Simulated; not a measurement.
# AlO (doublet): HSE06, B2PLYP over a scan of the distance Al1–O2, 6-31G

Aim: run AlO (doublet) with these functionals over a scan of the distance Al1–O2, and hold them against the top wave-function level at the same points.

Method: 6-31G, all electrons in the functionals, frozen cores in the correlation of double hybrids and RPA; program: unnamed code, Gaussian basis.

To be run: HSE06, B2PLYP, at 1.277 Å; 1.478 Å; 1.620 Å; 1.747 Å; 1.934 Å; 2.239 Å; 2.565 Å; 3.044 Å; 3.497 Å; 4.435 Å; 5.519 Å.

33 further runs of the same task are left out: 13 for a known fault of the program, 15 that didn't finish, 5 set aside as unsound or not needed.

### 1 What is computed

The geometry derives from a PBE0/def2-TZVP stationary point (not a proven minimum). One bond is set to the value named and the two fragments are kept rigid.

2 atoms, charge 0, spin multiplicity 2.

Atoms are counted from 1 here; the program's logs count them from 0.

Bond lengths: Al1–O2 1.620 Å.

Coordinates:

```xyz
2

Al    0.0000    0.0000    0.0000
O     0.0000    0.0000    1.6200
```

No dispersion term is added. HSE06 is the plane-wave form.

The geometry shown and the zero of energy belong to the point 1.620 Å. The yardstick, FCI, and other wave-function levels (R restricted, U unrestricted, valence and pair active spaces) come from earlier runs.

### 2 HSE06, 1.277 Å

in.yaml reads:

```yaml
crystal:
  periodic: [false, false, false]
  atoms:
    - {symbol: Al, position_ang: [0.000000, 0.000000, 0.000000]}
    - {symbol: O, position_ang: [0.000000, 0.000000, 1.277000]}
basis:
  gaussian: {orbitals: 6-31G}
magnetization: {spin_polarized: true, initial_magnetization: 1}
hamiltonian: {xc: {name: HSE06}}
```

On the command line:

```sh
$ dft run in.yaml --threads 1 --pin off --events-out ev --progress --plain --max-ram 2393MiB
```

The program printed:

```text
Functional definition: HSE06
  name "HSE06"
  cite "Heyd, Scuseria & Ernzerhof, J. Chem. Phys. 118, 8207 (2003) doi:10.1063/1.1564060"
  cite "Krukau, Vydrov, Izmaylov & Scuseria, J. Chem. Phys. 125, 224106 (2006) doi:10.1063/1.2404663"
  cite "Heyd & Scuseria, J. Chem. Phys. 120, 7274 (2004) doi:10.1063/1.1668634"
  cite "Ernzerhof & Perdew, J. Chem. Phys. 109, 3313 (1998) doi:10.1063/1.476928"
  cite "Perdew, Burke & Ernzerhof, Phys. Rev. Lett. 77, 3865 (1996) doi:10.1103/PhysRevLett.77.3865"
  parent pbe
  parameter a = 0.25
  parameter omega = 0.11/bohr
  # The whole range is PBE's own exchange, as in plane waves. The composition of these papers is wPBEh.
  exchange = pbe_x - a*pbe_x_sr(omega) + a*exact_x_sr(omega)
  correlation = pbe_c
218 factors; integrals over basis functions are off by at most 1.1e-4 eV
37 factors; integrals over basis functions are off by at most 8.0e-7 eV
mean field evaluation 1: about -8616.9785 eV, gradient 5.4e1 eV
mean field evaluation 2: about -8449.7855 eV, gradient 1.3e2 eV
mean field evaluation 4: about -8629.8864 eV, gradient 3.1e0 eV
mean field evaluation 8: about -8629.9549 eV, gradient 2.4e-1 eV
mean field evaluation 16: about -8629.9746 eV, gradient 7.6e-5 eV
mean field -8629.97462549 eV, -317.1457178800 hartree, gradient 7.6e-5 eV, S^2 0.754098; 0 other end points of the search recorded, 0 dependent functions left out
reference -8629.97465900 eV, -317.1457191112 hartree; 11, 10 occupied and 11, 12 virtual orbitals, 218 factors
Total energy: -8629.97465900 eV, -317.1457191112 hartree
```

Wall time 0.84 s (1 thread of Arm Neoverse V1, shared host).

From the report: ⟨S²⟩ of the determinant 0.754 (pure doublet: 0.75).

### 3 HSE06, 1.478 Å

Edit in.yaml of step 2 so:

```diff
@@ -4,3 +4,3 @@
     - {symbol: Al, position_ang: [0.000000, 0.000000, 0.000000]}
-    - {symbol: O, position_ang: [0.000000, 0.000000, 1.277000]}
+    - {symbol: O, position_ang: [0.000000, 0.000000, 1.478000]}
 basis:
```

Same command.

The program printed (excerpt; [...] marks lines left out):

```text
Functional definition: HSE06
  name "HSE06"
  cite "Heyd, Scuseria & Ernzerhof, J. Chem. Phys. 118, 8207 (2003) doi:10.1063/1.1564060"
  cite "Krukau, Vydrov, Izmaylov & Scuseria, J. Chem. Phys. 125, 224106 (2006) doi:10.1063/1.2404663"
  cite "Heyd & Scuseria, J. Chem. Phys. 120, 7274 (2004) doi:10.1063/1.1668634"
  cite "Ernzerhof & Perdew, J. Chem. Phys. 109, 3313 (1998) doi:10.1063/1.476928"
  cite "Perdew, Burke & Ernzerhof, Phys. Rev. Lett. 77, 3865 (1996) doi:10.1103/PhysRevLett.77.3865"
  parent pbe
[...]
  # The whole range is PBE's own exchange, as in plane waves. The composition of these papers is wPBEh.
[...]
218 factors; integrals over basis functions are off by at most 1.1e-4 eV
37 factors; integrals over basis functions are off by at most 8.3e-7 eV
[...]
mean field -8634.61099065 eV, -317.3161011569 hartree, gradient 2.5e-6 eV, S^2 0.755710; 0 other end points of the search recorded, 0 dependent functions left out
reference -8634.61102313 eV, -317.3161023503 hartree; 11, 10 occupied and 11, 12 virtual orbitals, 218 factors
Total energy: -8634.61102313 eV, -317.3161023503 hartree
```

Wall time 0.81 s (1 thread of Arm Neoverse V1, shared host).

From the report: ⟨S²⟩ of the determinant 0.756 (pure doublet: 0.75).

### 4 HSE06, 1.620 Å

Edit in.yaml of step 3 so:

```diff
@@ -4,3 +4,3 @@
     - {symbol: Al, position_ang: [0.000000, 0.000000, 0.000000]}
-    - {symbol: O, position_ang: [0.000000, 0.000000, 1.478000]}
+    - {symbol: O, position_ang: [0.000000, 0.000000, 1.620001]}
 basis:
```

Same command.

The program printed (excerpt; [...] marks lines left out):

```text
Functional definition: HSE06
  name "HSE06"
  cite "Heyd, Scuseria & Ernzerhof, J. Chem. Phys. 118, 8207 (2003) doi:10.1063/1.1564060"
  cite "Krukau, Vydrov, Izmaylov & Scuseria, J. Chem. Phys. 125, 224106 (2006) doi:10.1063/1.2404663"
  cite "Heyd & Scuseria, J. Chem. Phys. 120, 7274 (2004) doi:10.1063/1.1668634"
  cite "Ernzerhof & Perdew, J. Chem. Phys. 109, 3313 (1998) doi:10.1063/1.476928"
  cite "Perdew, Burke & Ernzerhof, Phys. Rev. Lett. 77, 3865 (1996) doi:10.1103/PhysRevLett.77.3865"
  parent pbe
[...]
  # The whole range is PBE's own exchange, as in plane waves. The composition of these papers is wPBEh.
[...]
214 factors; integrals over basis functions are off by at most 1.3e-4 eV
37 factors; integrals over basis functions are off by at most 8.4e-7 eV
[...]
mean field -8635.50608340 eV, -317.3489952086 hartree, gradient 1.6e-5 eV, S^2 0.758459; 1 other end points of the search recorded, 0 dependent functions left out
reference -8635.50611447 eV, -317.3489963506 hartree; 11, 10 occupied and 11, 12 virtual orbitals, 214 factors
Total energy: -8635.50611447 eV, -317.3489963506 hartree
```

Run time: 1 s. Hardware: 1 thread of Arm Neoverse V1, shared host.

From the report: ⟨S²⟩ of the determinant 0.758 (pure doublet: 0.75).

### 5 HSE06, 1.747 Å

Edit in.yaml of step 4 so:

```diff
@@ -4,3 +4,3 @@
     - {symbol: Al, position_ang: [0.000000, 0.000000, 0.000000]}
-    - {symbol: O, position_ang: [0.000000, 0.000000, 1.620001]}
+    - {symbol: O, position_ang: [0.000000, 0.000000, 1.747000]}
 basis:
```

The command is unchanged.

The program printed (excerpt; [...] marks lines left out):

```text
Functional definition: HSE06
  name "HSE06"
  cite "Heyd, Scuseria & Ernzerhof, J. Chem. Phys. 118, 8207 (2003) doi:10.1063/1.1564060"
  cite "Krukau, Vydrov, Izmaylov & Scuseria, J. Chem. Phys. 125, 224106 (2006) doi:10.1063/1.2404663"
  cite "Heyd & Scuseria, J. Chem. Phys. 120, 7274 (2004) doi:10.1063/1.1668634"
  cite "Ernzerhof & Perdew, J. Chem. Phys. 109, 3313 (1998) doi:10.1063/1.476928"
  cite "Perdew, Burke & Ernzerhof, Phys. Rev. Lett. 77, 3865 (1996) doi:10.1103/PhysRevLett.77.3865"
  parent pbe
[...]
  # The whole range is PBE's own exchange, as in plane waves. The composition of these papers is wPBEh.
[...]
213 factors; integrals over basis functions are off by at most 1.5e-4 eV
37 factors; integrals over basis functions are off by at most 8.5e-7 eV
[...]
mean field -8635.55789994 eV, -317.3508994312 hartree, gradient 1.2e-5 eV, S^2 0.763724; 1 other end points of the search recorded, 0 dependent functions left out
reference -8635.55792993 eV, -317.3509005337 hartree; 11, 10 occupied and 11, 12 virtual orbitals, 213 factors
Total energy: -8635.55792993 eV, -317.3509005337 hartree
```

Run time: 1.2 s. Hardware: 1 thread of Arm Neoverse V1, shared host.

From the report: ⟨S²⟩ of the determinant 0.764 (pure doublet: 0.75).

From 1.620 Å: -0.052 eV.

### 6 HSE06, 1.934 Å

Edit in.yaml of step 5 so:

```diff
@@ -4,3 +4,3 @@
     - {symbol: Al, position_ang: [0.000000, 0.000000, 0.000000]}
-    - {symbol: O, position_ang: [0.000000, 0.000000, 1.747000]}
+    - {symbol: O, position_ang: [0.000000, 0.000000, 1.934000]}
 basis:
```

The command is unchanged.

The program printed (excerpt; [...] marks lines left out):

```text
Functional definition: HSE06
  name "HSE06"
  cite "Heyd, Scuseria & Ernzerhof, J. Chem. Phys. 118, 8207 (2003) doi:10.1063/1.1564060"
  cite "Krukau, Vydrov, Izmaylov & Scuseria, J. Chem. Phys. 125, 224106 (2006) doi:10.1063/1.2404663"
  cite "Heyd & Scuseria, J. Chem. Phys. 120, 7274 (2004) doi:10.1063/1.1668634"
  cite "Ernzerhof & Perdew, J. Chem. Phys. 109, 3313 (1998) doi:10.1063/1.476928"
  cite "Perdew, Burke & Ernzerhof, Phys. Rev. Lett. 77, 3865 (1996) doi:10.1103/PhysRevLett.77.3865"
  parent pbe
[...]
  # The whole range is PBE's own exchange, as in plane waves. The composition of these papers is wPBEh.
[...]
213 factors; integrals over basis functions are off by at most 1.8e-4 eV
37 factors; integrals over basis functions are off by at most 8.6e-7 eV
[...]
mean field -8635.28911134 eV, -317.3410216325 hartree, gradient 3.6e-6 eV, S^2 0.755042; 4 other end points of the search recorded, 0 dependent functions left out
reference -8635.28913950 eV, -317.3410226675 hartree; 11, 10 occupied and 11, 12 virtual orbitals, 213 factors
Total energy: -8635.28913950 eV, -317.3410226675 hartree
```

It took 3 s on 1 thread of Arm Neoverse V1, shared host.

From the report: ⟨S²⟩ of the determinant 0.755 (pure doublet: 0.75).

From 1.620 Å: +0.217 eV.

### 7 HSE06, 2.239 Å

Edit in.yaml of step 6 so:

```diff
@@ -4,3 +4,3 @@
     - {symbol: Al, position_ang: [0.000000, 0.000000, 0.000000]}
-    - {symbol: O, position_ang: [0.000000, 0.000000, 1.934000]}
+    - {symbol: O, position_ang: [0.000000, 0.000000, 2.239000]}
 basis:
```

Same command.

The program printed (excerpt; [...] marks lines left out):

```text
Functional definition: HSE06
  name "HSE06"
  cite "Heyd, Scuseria & Ernzerhof, J. Chem. Phys. 118, 8207 (2003) doi:10.1063/1.1564060"
  cite "Krukau, Vydrov, Izmaylov & Scuseria, J. Chem. Phys. 125, 224106 (2006) doi:10.1063/1.2404663"
  cite "Heyd & Scuseria, J. Chem. Phys. 120, 7274 (2004) doi:10.1063/1.1668634"
  cite "Ernzerhof & Perdew, J. Chem. Phys. 109, 3313 (1998) doi:10.1063/1.476928"
  cite "Perdew, Burke & Ernzerhof, Phys. Rev. Lett. 77, 3865 (1996) doi:10.1103/PhysRevLett.77.3865"
  parent pbe
[...]
  # The whole range is PBE's own exchange, as in plane waves. The composition of these papers is wPBEh.
[...]
213 factors; integrals over basis functions are off by at most 2.0e-4 eV
37 factors; integrals over basis functions are off by at most 8.7e-7 eV
[...]
mean field -8634.64697874 eV, -317.3174236949 hartree, gradient 2.6e-5 eV, S^2 0.763013; 4 other end points of the search recorded, 0 dependent functions left out
reference -8634.64700648 eV, -317.3174247143 hartree; 11, 10 occupied and 11, 12 virtual orbitals, 213 factors
Total energy: -8634.64700648 eV, -317.3174247143 hartree
```

It took 2.3 s on 1 thread of Arm Neoverse V1, shared host.

From the report: ⟨S²⟩ of the determinant 0.763 (pure doublet: 0.75).

From 1.620 Å: +0.859 eV.

### 8 HSE06, 2.565 Å

Edit in.yaml of step 7 so:

```diff
@@ -4,3 +4,3 @@
     - {symbol: Al, position_ang: [0.000000, 0.000000, 0.000000]}
-    - {symbol: O, position_ang: [0.000000, 0.000000, 2.239000]}
+    - {symbol: O, position_ang: [0.000000, 0.000000, 2.565000]}
 basis:
```

Launched as before.

The program printed (excerpt; [...] marks lines left out):

```text
Functional definition: HSE06
  name "HSE06"
  cite "Heyd, Scuseria & Ernzerhof, J. Chem. Phys. 118, 8207 (2003) doi:10.1063/1.1564060"
  cite "Krukau, Vydrov, Izmaylov & Scuseria, J. Chem. Phys. 125, 224106 (2006) doi:10.1063/1.2404663"
  cite "Heyd & Scuseria, J. Chem. Phys. 120, 7274 (2004) doi:10.1063/1.1668634"
  cite "Ernzerhof & Perdew, J. Chem. Phys. 109, 3313 (1998) doi:10.1063/1.476928"
  cite "Perdew, Burke & Ernzerhof, Phys. Rev. Lett. 77, 3865 (1996) doi:10.1103/PhysRevLett.77.3865"
  parent pbe
[...]
  # The whole range is PBE's own exchange, as in plane waves. The composition of these papers is wPBEh.
[...]
213 factors; integrals over basis functions are off by at most 2.2e-4 eV
37 factors; integrals over basis functions are off by at most 8.8e-7 eV
[...]
mean field -8633.73909188 eV, -317.2840594681 hartree, gradient 1.2e-5 eV, S^2 0.795687; 5 other end points of the search recorded, 0 dependent functions left out
reference -8633.73912087 eV, -317.2840605333 hartree; 11, 10 occupied and 11, 12 virtual orbitals, 213 factors
Total energy: -8633.73912087 eV, -317.2840605333 hartree
```

Wall time 2.9 s (1 thread of Arm Neoverse V1, shared host).

From the report: ⟨S²⟩ of the determinant 0.796 (pure doublet: 0.75).

From 1.620 Å: +1.767 eV.

### 9 HSE06, 3.044 Å

Edit in.yaml of step 8 so:

```diff
@@ -4,3 +4,3 @@
     - {symbol: Al, position_ang: [0.000000, 0.000000, 0.000000]}
-    - {symbol: O, position_ang: [0.000000, 0.000000, 2.565000]}
+    - {symbol: O, position_ang: [0.000000, 0.000000, 3.044000]}
 basis:
```

The command is unchanged.

The program printed (excerpt; [...] marks lines left out):

```text
Functional definition: HSE06
  name "HSE06"
  cite "Heyd, Scuseria & Ernzerhof, J. Chem. Phys. 118, 8207 (2003) doi:10.1063/1.1564060"
  cite "Krukau, Vydrov, Izmaylov & Scuseria, J. Chem. Phys. 125, 224106 (2006) doi:10.1063/1.2404663"
  cite "Heyd & Scuseria, J. Chem. Phys. 120, 7274 (2004) doi:10.1063/1.1668634"
  cite "Ernzerhof & Perdew, J. Chem. Phys. 109, 3313 (1998) doi:10.1063/1.476928"
  cite "Perdew, Burke & Ernzerhof, Phys. Rev. Lett. 77, 3865 (1996) doi:10.1103/PhysRevLett.77.3865"
  parent pbe
[...]
  # The whole range is PBE's own exchange, as in plane waves. The composition of these papers is wPBEh.
[...]
213 factors; integrals over basis functions are off by at most 3.6e-4 eV
37 factors; integrals over basis functions are off by at most 8.9e-7 eV
[...]
mean field -8632.69636564 eV, -317.2457399855 hartree, gradient 3.8e-6 eV, S^2 1.061363; 15 other end points of the search recorded, 0 dependent functions left out
reference -8632.69639686 eV, -317.2457411326 hartree; 11, 10 occupied and 11, 12 virtual orbitals, 213 factors
Total energy: -8632.69639686 eV, -317.2457411326 hartree
```

It took 6.5 s on 1 thread of Arm Neoverse V1, shared host.

From the report: ⟨S²⟩ of the determinant 1.061 (pure doublet: 0.75).

From 1.620 Å: +2.810 eV.

### 10 HSE06, 3.497 Å

Edit in.yaml of step 9 so:

```diff
@@ -4,3 +4,3 @@
     - {symbol: Al, position_ang: [0.000000, 0.000000, 0.000000]}
-    - {symbol: O, position_ang: [0.000000, 0.000000, 3.044000]}
+    - {symbol: O, position_ang: [0.000000, 0.000000, 3.497000]}
 basis:
```

The command is unchanged.

The program printed (excerpt; [...] marks lines left out):

```text
Functional definition: HSE06
  name "HSE06"
  cite "Heyd, Scuseria & Ernzerhof, J. Chem. Phys. 118, 8207 (2003) doi:10.1063/1.1564060"
  cite "Krukau, Vydrov, Izmaylov & Scuseria, J. Chem. Phys. 125, 224106 (2006) doi:10.1063/1.2404663"
  cite "Heyd & Scuseria, J. Chem. Phys. 120, 7274 (2004) doi:10.1063/1.1668634"
  cite "Ernzerhof & Perdew, J. Chem. Phys. 109, 3313 (1998) doi:10.1063/1.476928"
  cite "Perdew, Burke & Ernzerhof, Phys. Rev. Lett. 77, 3865 (1996) doi:10.1103/PhysRevLett.77.3865"
  parent pbe
[...]
  # The whole range is PBE's own exchange, as in plane waves. The composition of these papers is wPBEh.
[...]
213 factors; integrals over basis functions are off by at most 3.0e-4 eV
38 factors; integrals over basis functions are off by at most 7.2e-7 eV
[...]
mean field -8632.19697903 eV, -317.2273878661 hartree, gradient 1.6e-6 eV, S^2 1.334443; 13 other end points of the search recorded, 0 dependent functions left out
reference -8632.19701020 eV, -317.2273890116 hartree; 11, 10 occupied and 11, 12 virtual orbitals, 213 factors
Total energy: -8632.19701020 eV, -317.2273890116 hartree
```

Run time: 5.5 s. Hardware: 1 thread of Arm Neoverse V1, shared host.

From the report: ⟨S²⟩ of the determinant 1.334 (pure doublet: 0.75). The determinant is far from a pure spin state, so its energy mixes those of several spin states (harmless only where they are near-degenerate, as at dissociation).

From 1.620 Å: +3.309 eV.

### 11 HSE06, 4.435 Å

Edit in.yaml of step 10 so:

```diff
@@ -4,3 +4,3 @@
     - {symbol: Al, position_ang: [0.000000, 0.000000, 0.000000]}
-    - {symbol: O, position_ang: [0.000000, 0.000000, 3.497000]}
+    - {symbol: O, position_ang: [0.000000, 0.000000, 4.435000]}
 basis:
```

Same command.

The program printed (excerpt; [...] marks lines left out):

```text
Functional definition: HSE06
  name "HSE06"
  cite "Heyd, Scuseria & Ernzerhof, J. Chem. Phys. 118, 8207 (2003) doi:10.1063/1.1564060"
  cite "Krukau, Vydrov, Izmaylov & Scuseria, J. Chem. Phys. 125, 224106 (2006) doi:10.1063/1.2404663"
  cite "Heyd & Scuseria, J. Chem. Phys. 120, 7274 (2004) doi:10.1063/1.1668634"
  cite "Ernzerhof & Perdew, J. Chem. Phys. 109, 3313 (1998) doi:10.1063/1.476928"
  cite "Perdew, Burke & Ernzerhof, Phys. Rev. Lett. 77, 3865 (1996) doi:10.1103/PhysRevLett.77.3865"
  parent pbe
[...]
  # The whole range is PBE's own exchange, as in plane waves. The composition of these papers is wPBEh.
[...]
213 factors; integrals over basis functions are off by at most 4.1e-4 eV
39 factors; integrals over basis functions are off by at most 7.5e-7 eV
[...]
mean field -8631.76386734 eV, -317.2114713052 hartree, gradient 2.5e-6 eV, S^2 1.549565; 17 other end points of the search recorded, 0 dependent functions left out
reference -8631.76389921 eV, -317.2114724763 hartree; 11, 10 occupied and 11, 12 virtual orbitals, 213 factors
Total energy: -8631.76389921 eV, -317.2114724763 hartree
```

Wall time 10 s (1 thread of Arm Neoverse V1, shared host).

From the report: ⟨S²⟩ of the determinant 1.550 (pure doublet: 0.75). The determinant is far from a pure spin state, so its energy mixes those of several spin states (harmless only where they are near-degenerate, as at dissociation).

From 1.620 Å: +3.742 eV.

### 12 HSE06, 5.519 Å

Edit in.yaml of step 11 so:

```diff
@@ -4,3 +4,3 @@
     - {symbol: Al, position_ang: [0.000000, 0.000000, 0.000000]}
-    - {symbol: O, position_ang: [0.000000, 0.000000, 4.435000]}
+    - {symbol: O, position_ang: [0.000000, 0.000000, 5.519000]}
 basis:
```

Same command.

The program printed (excerpt; [...] marks lines left out):

```text
Functional definition: HSE06
  name "HSE06"
  cite "Heyd, Scuseria & Ernzerhof, J. Chem. Phys. 118, 8207 (2003) doi:10.1063/1.1564060"
  cite "Krukau, Vydrov, Izmaylov & Scuseria, J. Chem. Phys. 125, 224106 (2006) doi:10.1063/1.2404663"
  cite "Heyd & Scuseria, J. Chem. Phys. 120, 7274 (2004) doi:10.1063/1.1668634"
  cite "Ernzerhof & Perdew, J. Chem. Phys. 109, 3313 (1998) doi:10.1063/1.476928"
  cite "Perdew, Burke & Ernzerhof, Phys. Rev. Lett. 77, 3865 (1996) doi:10.1103/PhysRevLett.77.3865"
  parent pbe
[...]
  # The whole range is PBE's own exchange, as in plane waves. The composition of these papers is wPBEh.
[...]
213 factors; integrals over basis functions are off by at most 1.5e-4 eV
39 factors; integrals over basis functions are off by at most 7.9e-7 eV
[...]
mean field -8631.59647315 eV, -317.2053196822 hartree, gradient 5.9e-6 eV, S^2 1.634814; 21 other end points of the search recorded, 0 dependent functions left out
reference -8631.59650445 eV, -317.2053208324 hartree; 11, 10 occupied and 11, 12 virtual orbitals, 213 factors
Total energy: -8631.59650445 eV, -317.2053208324 hartree
```

Run time: 19 s. Hardware: 1 thread of Arm Neoverse V1, shared host.

From the report: ⟨S²⟩ of the determinant 1.635 (pure doublet: 0.75). The determinant is far from a pure spin state, so its energy mixes those of several spin states (harmless only where they are near-degenerate, as at dissociation).

From 1.620 Å: +3.910 eV.

### 13 B2PLYP, 1.277 Å

in.yaml reads:

```yaml
crystal:
  periodic: [false, false, false]
  atoms:
    - {symbol: Al, position_ang: [0.000000, 0.000000, 0.000000]}
    - {symbol: O, position_ang: [0.000000, 0.000000, 1.277000]}
basis:
  gaussian: {orbitals: 6-31G}
magnetization: {spin_polarized: true, initial_magnetization: 1}
hamiltonian: {xc: {name: B2PLYP}}
correlation: {electrons: outside_noble_gas}
```

The command is unchanged.

The program printed (excerpt; [...] marks lines left out):

```text
Functional definition: B2PLYP
  name "B2PLYP"
  cite "Grimme, J. Chem. Phys. 124, 034108 (2006) doi:10.1063/1.2148954"
  cite "Becke, Phys. Rev. A 38, 3098 (1988) doi:10.1103/PhysRevA.38.3098"
  cite "Lee, Yang & Parr, Phys. Rev. B 37, 785 (1988) doi:10.1103/PhysRevB.37.785"
[...]
218 factors; integrals over basis functions are off by at most 1.1e-4 eV
[...]
mean field -8628.51250548 eV, -317.0919859604 hartree, gradient 8.5e-6 eV, S^2 0.756935; 2 other end points of the search recorded, 0 dependent functions left out
6 core orbitals not correlated: weight in the atoms' cores, before any rotation towards them, 0.998 or more for the frozen orbitals, at most 0.002 for the correlated occupied ones
reference -8628.51261754 eV, -317.0919900785 hartree; 5, 4 occupied and 11, 12 virtual orbitals, 218 factors
second order -6.09764800 eV of doubles, -0.00000000 eV of singles
Total energy: -8630.15898250 eV, -317.1524928749 hartree
```

It took 1.1 s on 1 thread of Arm Neoverse V1, shared host.

From the report: ⟨S²⟩ of the determinant 0.757 (pure doublet: 0.75).

(Continued in part 2 of 2.)
